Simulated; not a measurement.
**AlBH3+ (triplet): correlated methods under varied settings**

What do other methods and options give for AlBH3+ (triplet) at this geometry, and how long do they take?

Method: the settings change from run to run; program: unnamed code, Gaussian basis.

28 further runs of the same task are left out: 6 for a known fault of the program, 7 that didn't finish, 15 set aside as unsound or not needed.

### 1 The system

The geometry is a PBE0/def2-TZVP stationary point (not a proven minimum) of the parent state, kept for this charge and spin.

5 atoms, charge 1, spin multiplicity 3.

Atoms are counted from 1 here; the program's logs count them from 0.

Bond lengths: B1–Al2 1.995 Å, B1–H3 1.197 Å, B1–H4 1.197 Å, Al2–H5 1.587 Å. Angles: Al2–B1–H3 119.3°, Al2–B1–H4 119.3°, H3–B1–H4 121.4°, B1–Al2–H5 180.0°.

### 2 CCSDT on UHF/cc-pVDZ

Contents of in.yaml:

```yaml
crystal:
  periodic: [false, false, false]
  atoms:
    - {symbol: B, position_ang: [0.000000, 0.000000, 1.378062]}
    - {symbol: Al, position_ang: [0.000000, 0.000000, -0.616560]}
    - {symbol: H, position_ang: [0.000000, 1.043975, 1.963476]}
    - {symbol: H, position_ang: [0.000000, -1.043975, 1.963476]}
    - {symbol: H, position_ang: [0.000000, 0.000000, -2.203146]}
basis:
  gaussian: {orbitals: cc-pVDZ, fitting: {mean_field: def2-universal-jkfit}}
total_charge: 1
magnetization: {spin_polarized: true, initial_magnetization: 2}
correlation: {method: ccsdt, electrons: outside_noble_gas}
scf: {lower_state_search: off}
```

On the command line:

```console
> dft run in.yaml --threads 1 --pin off --events-out ev --progress --plain --max-ram 2393MiB
```

The program printed (excerpt; [...] marks lines left out):

```text
Functional definition: HF
  name "HF"
  cite "Fock, Z. Phys. 61, 126 (1930) doi:10.1007/BF01340294"
  parent pbe
[...]
257 factors; integrals over basis functions are off by at most 3.7e-1 eV
[...]
mean field -7290.69373609 eV, -267.9280529915 hartree, gradient 1.8e-6 eV, S^2 2.013723; 0 other end points of the search recorded, 0 dependent functions left out
6 core orbitals not correlated: weight in the atoms' cores, before any rotation towards them, 1.000 or more for the frozen orbitals, at most 0.000 for the correlated occupied ones
reference -7290.69373609 eV, -267.9280529915 hartree; 5, 3 occupied and 36, 38 virtual orbitals, 257 factors
second order -3.09166082 eV of doubles, -0.00000000 eV of singles
cycle   1  -3.72334367 eV  change   -6.3e-1 eV  update   7.4e-2
[...]
cycle  18  -4.16910930 eV  change    2.3e-8 eV  update   6.5e-7
Total energy: -7294.86284539 eV, -268.0812649326 hartree
Checks for a lower state left out: stability, starts, cluster_reference, orbital_swaps, neighbouring_geometries, increment
```

It took 12 s on 1 thread of Arm Neoverse N1, shared host.

From the report: ⟨S²⟩ of the determinant 2.014 (pure triplet: 2.00); correlation -4.1691 eV; T1 0.027; largest double amplitude 0.08.

### 3 CISD/cc-pVDZ

in.yaml: that of step 2 with these lines changed.

```diff
@@ -9,6 +9,6 @@
 basis:
-  gaussian: {orbitals: cc-pVDZ, fitting: {mean_field: def2-universal-jkfit}}
+  gaussian: {orbitals: cc-pVDZ}
 total_charge: 1
-magnetization: {spin_polarized: true, initial_magnetization: 2}
-correlation: {method: ccsdt, electrons: outside_noble_gas}
+magnetization: {spin_polarized: false, initial_magnetization: 2}
+correlation: {active_space: {ras: {orbitals: [3, 2, 36], electrons: 8, max_holes: 2, max_particles: 2}, fixed_orbitals: true}}
 scf: {lower_state_search: off}
```

Launched as before.

The program printed:

```text
Functional definition: HF
  name "HF"
  cite "Fock, Z. Phys. 61, 126 (1930) doi:10.1007/BF01340294"
  parent pbe
  exchange = exact_x
  correlation = 0
these checks for a lower state are left out or cut short: stability, starts, cluster_reference, orbital_swaps, neighbouring_geometries, increment
441 factors; integrals over basis functions are off by at most 9.5e-4 eV
mean field evaluation 1: about -7287.4640 eV, gradient 1.8e1 eV
mean field evaluation 2: about -7287.5267 eV, gradient 1.8e1 eV
mean field evaluation 4: about -7290.4030 eV, gradient 2.6e0 eV
mean field evaluation 8: about -7290.6231 eV, gradient 2.2e-1 eV
mean field evaluation 16: about -7290.6246 eV, gradient 2.4e-6 eV
mean field -7290.62459897 eV, -267.9255122494 hartree, gradient 2.4e-6 eV, S^2 2.000000; 0 other end points of the search recorded, 0 dependent functions left out
reference -7290.62459897 eV, -267.9255122494 hartree; 11, 9 occupied and 36, 38 virtual orbitals, 441 factors
state -7294.49999743 eV, -268.0679305160 hartree
Total energy: -7294.49999743 eV, -268.0679305160 hartree
Checks for a lower state left out: stability, starts, cluster_reference, orbital_swaps, neighbouring_geometries, increment
```

It took 2.7 s on 1 thread of Arm Neoverse N1, shared host.

From the report: 28,092 determinants.

### 4 NEVPT4(SD)(6,8)/STO-3G

in.yaml: that of step 3 with these lines changed.

```diff
@@ -9,6 +9,5 @@
 basis:
-  gaussian: {orbitals: cc-pVDZ}
+  gaussian: {orbitals: STO-3G}
 total_charge: 1
 magnetization: {spin_polarized: false, initial_magnetization: 2}
-correlation: {active_space: {ras: {orbitals: [3, 2, 36], electrons: 8, max_holes: 2, max_particles: 2}, fixed_orbitals: true}}
-scf: {lower_state_search: off}
+correlation: {method: fic_nevpt4_sd, electrons: valence, active_space: {window: {electrons: 6, orbitals: 8}, states: [{multiplicity: 3, weights: [0.5, 1, 1, 1]}]}}
```

The command is unchanged.

The program printed (excerpt; [...] marks lines left out):

```text
Functional definition: HF
  name "HF"
  cite "Fock, Z. Phys. 61, 126 (1930) doi:10.1007/BF01340294"
  parent pbe
[...]
274 factors; integrals over basis functions are off by at most 2.6e-8 eV
[...]
mean field -7204.22169446 eV, -264.7502640745 hartree, gradient 2.0e-6 eV, S^2 2.000000; 2 other end points of the search recorded, 0 dependent functions left out
reference -7204.22169446 eV, -264.7502640745 hartree; 11, 9 occupied and 6, 8 virtual orbitals, 274 factors
state -7205.22557882 eV, -264.7871561442 hartree
state -7203.76566155 eV, -264.7335051741 hartree
state -7202.50500964 eV, -264.6871770710 hartree
state -7202.20972941 eV, -264.6763257226 hartree
state -7205.22557882 eV, -264.7871561442 hartree; corrected -7206.55584116 eV, -264.8360423837 hartree
state -7203.76566155 eV, -264.7335051741 hartree; corrected -7204.99585352 eV, -264.7787138952 hartree
state -7202.50500964 eV, -264.6871770710 hartree; corrected -7203.61719200 eV, -264.7280490190 hartree
state -7202.20972941 eV, -264.6763257226 hartree; corrected -7203.40445343 eV, -264.7202310207 hartree
Total energy: -7204.37011987 eV, -264.7557186076 hartree
```

Run time: 11 s. Hardware: 1 thread of Arm Neoverse N1, shared host.

From the report: 784 determinants; active occupations (of the averaged states) 1.91, 1.71, 1.29, 0.42, 0.33, 0.30, 0.02, 0.02.

### 5 MP2 on UHF/def2-mTZVP

Contents of in.yaml:

```yaml
crystal:
  periodic: [false, false, false]
  atoms:
    - {symbol: B, position_ang: [0.000000, 0.000000, 1.378062]}
    - {symbol: Al, position_ang: [0.000000, 0.000000, -0.616560]}
    - {symbol: H, position_ang: [0.000000, 1.043975, 1.963476]}
    - {symbol: H, position_ang: [0.000000, -1.043975, 1.963476]}
    - {symbol: H, position_ang: [0.000000, 0.000000, -2.203146]}
basis:
  gaussian: {orbitals: def2-mTZVP}
total_charge: 1
magnetization: {spin_polarized: true, initial_magnetization: 2}
correlation: {method: mp2, electrons: outside_noble_gas}
scf: {lower_state_search: off}
```

Same command.

The program printed (excerpt; [...] marks lines left out):

```text
Functional definition: HF
  name "HF"
  cite "Fock, Z. Phys. 61, 126 (1930) doi:10.1007/BF01340294"
  parent pbe
[...]
476 factors; integrals over basis functions are off by at most 1.1e-3 eV
[...]
mean field -7290.60641187 eV, -267.9248438855 hartree, gradient 2.5e-6 eV, S^2 2.013323; 0 other end points of the search recorded, 0 dependent functions left out
6 core orbitals not correlated: weight in the atoms' cores, before any rotation towards them, 1.000 or more for the frozen orbitals, at most 0.000 for the correlated occupied ones
reference -7290.60641187 eV, -267.9248438855 hartree; 5, 3 occupied and 39, 41 virtual orbitals, 476 factors
second order -2.69436247 eV of doubles, -0.00000000 eV of singles
Total energy: -7293.30077434 eV, -268.0238598800 hartree
Checks for a lower state left out: stability, starts, cluster_reference, orbital_swaps, neighbouring_geometries, increment
```

Wall time 0.51 s (1 thread of Arm Neoverse N1, shared host).

From the report: ⟨S²⟩ of the determinant 2.013 (pure triplet: 2.00).

### 6 CCSD on ROHF/cc-pVDZ

in.yaml: that of step 5 with these lines changed.

```diff
@@ -9,6 +9,6 @@
 basis:
-  gaussian: {orbitals: def2-mTZVP}
+  gaussian: {orbitals: cc-pVDZ}
 total_charge: 1
-magnetization: {spin_polarized: true, initial_magnetization: 2}
-correlation: {method: mp2, electrons: outside_noble_gas}
-scf: {lower_state_search: off}
+magnetization: {spin_polarized: false, initial_magnetization: 2}
+correlation: {method: ccsd, electrons: all}
+output: {forces: true}
```

Launched as before.

The program printed (excerpt; [...] marks lines left out):

```text
Functional definition: HF
  name "HF"
  cite "Fock, Z. Phys. 61, 126 (1930) doi:10.1007/BF01340294"
  parent pbe
[...]
441 factors; integrals over basis functions are off by at most 9.5e-4 eV
[...]
mean field -7290.62459897 eV, -267.9255122494 hartree, gradient 2.4e-6 eV, S^2 2.000000; 4 other end points of the search recorded, 0 dependent functions left out
[...]
determinant -7290.62459897 eV, -267.9255122494 hartree, with singles and doubles -7294.90709018 eV, -268.0828908983 hartree
determinant -7288.74024342 eV, -267.8562634601 hartree, with singles and doubles -7293.25125824 eV, -268.0220401969 hartree
determinant -7288.39969441 eV, -267.8437485148 hartree, with singles and doubles -7292.67814956 eV, -268.0009788415 hartree
determinant -7287.57660989 eV, -267.8135007164 hartree, with singles and doubles -7291.90838607 eV, -267.9726905551 hartree
reference -7290.62459897 eV, -267.9255122494 hartree; 11, 9 occupied and 36, 38 virtual orbitals, 441 factors
second order -3.30508530 eV of doubles, -0.03512897 eV of singles
cycle   1  -4.28268425 eV  change   -1.9e-4 eV  update   1.2e-3
[...]
cycle  10  -4.28354723 eV  change    4.7e-7 eV  update   6.3e-7
[...]
Total energy: -7294.90814620 eV, -268.0829297066 hartree
Atom 0 at     0.000000     0.000000     1.378062 Å, force    -0.000000    -0.000000     2.613982 eV/Å
Atom 1 at     0.000000     0.000000    -0.616560 Å, force    -0.000000    -0.000000    -1.014466 eV/Å
Atom 2 at     0.000000     1.043975     1.963476 Å, force     0.000000     0.971480    -0.897937 eV/Å
Atom 3 at     0.000000    -1.043975     1.963476 Å, force    -0.000000    -0.971480    -0.897937 eV/Å
Atom 4 at     0.000000     0.000000    -2.203146 Å, force    -0.000000     0.000000     0.196357 eV/Å
Dipole moment:    -0.000000    -0.000000    -0.374607 e Å
```

Wall time 20 s (1 thread of Arm Neoverse N1, shared host).

From the report: correlation -4.2835 eV; T1 0.021; largest double amplitude 0.07.

### 7 CCSD(T) on UHF/cc-pVDZ

in.yaml: that of step 6 with these lines changed.

```diff
@@ -11,4 +11,5 @@
 total_charge: 1
-magnetization: {spin_polarized: false, initial_magnetization: 2}
-correlation: {method: ccsd, electrons: all}
+magnetization: {spin_polarized: true, initial_magnetization: 2}
+correlation: {method: ccsd_t, electrons: outside_noble_gas}
+scf: {lower_state_search: off}
 output: {forces: true}
```

Same command.

The program printed (excerpt; [...] marks lines left out):

```text
Functional definition: HF
  name "HF"
  cite "Fock, Z. Phys. 61, 126 (1930) doi:10.1007/BF01340294"
  parent pbe
[...]
441 factors; integrals over basis functions are off by at most 9.5e-4 eV
[...]
mean field -7290.69360823 eV, -267.9280482927 hartree, gradient 1.9e-6 eV, S^2 2.013733; 0 other end points of the search recorded, 0 dependent functions left out
6 core orbitals not correlated: weight in the atoms' cores, before any rotation towards them, 1.000 or more for the frozen orbitals, at most 0.000 for the correlated occupied ones
reference -7290.69360823 eV, -267.9280482927 hartree; 5, 3 occupied and 36, 38 virtual orbitals, 441 factors
second order -3.09800390 eV of doubles, -0.00000000 eV of singles
cycle   1  -3.72633403 eV  change   -6.3e-1 eV  update   6.9e-2
[...]
cycle  14  -4.03153114 eV  change    1.8e-6 eV  update   9.9e-7
perturbative correction -0.10415642 eV, -0.0038276778 hartree
[...]
Total energy: -7294.82929579 eV, -268.0800320073 hartree
Atom 0 at     0.000000     0.000000     1.378062 Å, force    -0.000000    -0.000000     2.564751 eV/Å
Atom 1 at     0.000000     0.000000    -0.616560 Å, force    -0.000000     0.000000    -0.995761 eV/Å
Atom 2 at     0.000000     1.043975     1.963476 Å, force     0.000000     1.017518    -0.855654 eV/Å
Atom 3 at     0.000000    -1.043975     1.963476 Å, force     0.000000    -1.017518    -0.855654 eV/Å
Atom 4 at     0.000000     0.000000    -2.203146 Å, force     0.000000    -0.000000     0.142318 eV/Å
Dipole moment:    -0.000000     0.000000    -0.371634 e Å
Checks for a lower state left out: starts, cluster_reference, orbital_swaps, neighbouring_geometries, increment
```

Wall time 4.9 s (1 thread of Arm Neoverse N1, shared host).

From the report: ⟨S²⟩ of the determinant 2.014 (pure triplet: 2.00); correlation -4.1357 eV; T1 0.025; largest double amplitude 0.07.

### 8 CCSD on UHF/cc-pVDZ

in.yaml: that of step 7 with these lines changed.

```diff
@@ -12,4 +12,3 @@
 magnetization: {spin_polarized: true, initial_magnetization: 2}
-correlation: {method: ccsd_t, electrons: outside_noble_gas}
-scf: {lower_state_search: off}
+correlation: {method: ccsd, electrons: outside_noble_gas, diis_vectors: 12}
 output: {forces: true}
```

Launched as before.

The program printed (excerpt; [...] marks lines left out):

```text
Functional definition: HF
  name "HF"
  cite "Fock, Z. Phys. 61, 126 (1930) doi:10.1007/BF01340294"
  parent pbe
[...]
441 factors; integrals over basis functions are off by at most 9.5e-4 eV
[...]
mean field -7290.69360823 eV, -267.9280482927 hartree, gradient 1.9e-6 eV, S^2 2.013733; 4 other end points of the search recorded, 0 dependent functions left out
determinant -7290.69360823 eV, -267.9280482927 hartree, with singles and doubles -7294.72435842 eV, -268.0761756300 hartree
determinant -7288.95053072 eV, -267.8639913760 hartree, with singles and doubles -7293.07130347 eV, -268.0154269812 hartree
determinant -7288.48627928 eV, -267.8469304502 hartree, with singles and doubles -7292.49764812 eV, -267.9943455361 hartree
determinant -7287.69087004 eV, -267.8176996995 hartree, with singles and doubles -7291.72101989 eV, -267.9658049748 hartree
6 core orbitals not correlated: weight in the atoms' cores, before any rotation towards them, 1.000 or more for the frozen orbitals, at most 0.000 for the correlated occupied ones
reference -7290.69360823 eV, -267.9280482927 hartree; 5, 3 occupied and 36, 38 virtual orbitals, 441 factors
second order -3.09800390 eV of doubles, -0.00000000 eV of singles
cycle   1  -4.03085812 eV  change   -1.1e-4 eV  update   1.2e-3
[...]
cycle  10  -4.03153161 eV  change    6.5e-8 eV  update   6.9e-7
[...]
Total energy: -7294.72513983 eV, -268.0762043466 hartree
Atom 0 at     0.000000     0.000000     1.378062 Å, force    -0.000000    -0.000000     2.629210 eV/Å
Atom 1 at     0.000000     0.000000    -0.616560 Å, force    -0.000000     0.000000    -1.043529 eV/Å
Atom 2 at     0.000000     1.043975     1.963476 Å, force    -0.000000     0.984826    -0.888402 eV/Å
Atom 3 at     0.000000    -1.043975     1.963476 Å, force     0.000000    -0.984826    -0.888402 eV/Å
Atom 4 at     0.000000     0.000000    -2.203146 Å, force     0.000000    -0.000000     0.191122 eV/Å
Dipole moment:     0.000000     0.000000    -0.373622 e Å
```

Wall time 8 s (1 thread of Arm Neoverse N1, shared host).

From the report: ⟨S²⟩ of the determinant 2.014 (pure triplet: 2.00); correlation -4.0315 eV; T1 0.025; largest double amplitude 0.07.

### 9 CCSD(T) on ROHF/cc-pVDZ

in.yaml: that of step 8 with these lines changed.

```diff
@@ -11,4 +11,3 @@
 total_charge: 1
-magnetization: {spin_polarized: true, initial_magnetization: 2}
-correlation: {method: ccsd, electrons: outside_noble_gas, diis_vectors: 12}
-output: {forces: true}
+magnetization: {spin_polarized: false, initial_magnetization: 2}
+correlation: {method: ccsd_t, electrons: valence}
```

Launched as before.

The program printed (excerpt; [...] marks lines left out):

```text
Functional definition: HF
  name "HF"
  cite "Fock, Z. Phys. 61, 126 (1930) doi:10.1007/BF01340294"
  parent pbe
[...]
441 factors; integrals over basis functions are off by at most 9.5e-4 eV
[...]
mean field -7290.62459897 eV, -267.9255122494 hartree, gradient 2.4e-6 eV, S^2 2.000000; 4 other end points of the search recorded, 0 dependent functions left out
[...]
determinant -7290.62459897 eV, -267.9255122494 hartree, with singles and doubles -7294.72165698 eV, -268.0760763541 hartree
determinant -7288.74024342 eV, -267.8562634601 hartree, with singles and doubles -7293.06478919 eV, -268.0151875858 hartree
determinant -7288.39969441 eV, -267.8437485148 hartree, with singles and doubles -7292.49633827 eV, -267.9942973998 hartree
determinant -7287.57660989 eV, -267.8135007164 hartree, with singles and doubles -7291.71639266 eV, -267.9656349274 hartree
6 core orbitals not correlated: weight in the atoms' cores, before any rotation towards them, 1.000 or more for the frozen orbitals, at most 0.000 for the correlated occupied ones
reference -7290.62459897 eV, -267.9255122494 hartree; 5, 3 occupied and 36, 38 virtual orbitals, 441 factors
second order -3.11487243 eV of doubles, -0.03454463 eV of singles
cycle   1  -4.09733008 eV  change   -2.7e-4 eV  update   1.2e-3
[...]
cycle   9  -4.09817274 eV  change    4.1e-6 eV  update   1.4e-6
perturbative correction -0.10558369 eV, -0.0038801291 hartree
Total energy: -7294.82835540 eV, -268.0799974489 hartree
```

It took 5.5 s on 1 thread of Arm Neoverse N1, shared host.

From the report: correlation -4.2038 eV; T1 0.033; largest double amplitude 0.07.

### 10 MP2 on ROHF/6-31G*

in.yaml: that of step 9 with these lines changed.

```diff
@@ -9,5 +9,6 @@
 basis:
-  gaussian: {orbitals: cc-pVDZ}
+  gaussian: {orbitals: "6-31G*"}
 total_charge: 1
 magnetization: {spin_polarized: false, initial_magnetization: 2}
-correlation: {method: ccsd_t, electrons: valence}
+hamiltonian: {pseudopotentials: {relativity: scalar}}
+correlation: {method: mp2, electrons: outside_noble_gas}
```

Launched as before.

The program printed (excerpt; [...] marks lines left out):

```text
Functional definition: HF
  name "HF"
  cite "Fock, Z. Phys. 61, 126 (1930) doi:10.1007/BF01340294"
  parent pbe
[...]
400 factors; integrals over basis functions are off by at most 1.0e-3 eV
[...]
mean field -7301.06964970 eV, -268.3093607837 hartree, gradient 9.0e-6 eV, S^2 2.000000; 4 other end points of the search recorded, 0 dependent functions left out
[...]
6 core orbitals not correlated: weight in the atoms' cores, before any rotation towards them, 1.000 or more for the frozen orbitals, at most 0.000 for the correlated occupied ones
reference -7301.06964970 eV, -268.3093607837 hartree; 5, 3 occupied and 29, 31 virtual orbitals, 400 factors
second order -2.71513099 eV of doubles, -0.03210024 eV of singles
Total energy: -7303.81688092 eV, -268.4103196691 hartree
Relativity: scalar
```

Run time: 1.2 s. Hardware: 1 thread of Arm Neoverse N1, shared host.

### 11 The runs in one table

Where basis and cores are those of an earlier UCCSDT(Q)/cc-pVDZ run (-7294.8689 eV), and the state is the same kind, the miss against it is given.

| level | correlated | functions | energy (eV) | from UCCSDT(Q) (meV) | time |
| --- | --- | --- | --- | --- | --- |
| CCSDT on UHF/cc-pVDZ | outside noble gas | 47 | -7294.8628 | 6.1 | 12 s |
| CISD/cc-pVDZ | outside noble gas | 47 | -7294.5000 | 368.9 | 2.7 s |
| NEVPT4(SD)(6,8)/STO-3G (mean of several states) | valence | 17 | -7204.3701 |  | 11 s |
| MP2 on UHF/def2-mTZVP | outside noble gas | 50 | -7293.3008 |  | 0.51 s |
| CCSD on ROHF/cc-pVDZ | all | 47 | -7294.9081 |  | 20 s |
| CCSD(T) on UHF/cc-pVDZ | outside noble gas | 47 | -7294.8293 | 39.6 | 4.9 s |
| CCSD on UHF/cc-pVDZ | outside noble gas | 47 | -7294.7251 | 143.8 | 8 s |
| CCSD(T) on ROHF/cc-pVDZ | valence | 47 | -7294.8284 | 40.6 | 5.5 s |
| MP2 on ROHF/6-31G* (relativity set) | outside noble gas | 40 | -7303.8169 |  | 1.2 s |

### 12 What came out

| quantity | value |
| --- | --- |
| runs | 9 |
| quickest | MP2 on UHF/def2-mTZVP, 0.51 s |
| slowest | CCSD on ROHF/cc-pVDZ, 20 s |

**Reading.** Total energies in different bases, with other cores or another treatment of relativity can't be set against each other. CCSD on ROHF/cc-pVDZ took 39 times as long as MP2 on UHF/def2-mTZVP; the jobs differ in more than the method. Among the correlated runs with a miss given, it spans +6 to +369 meV.
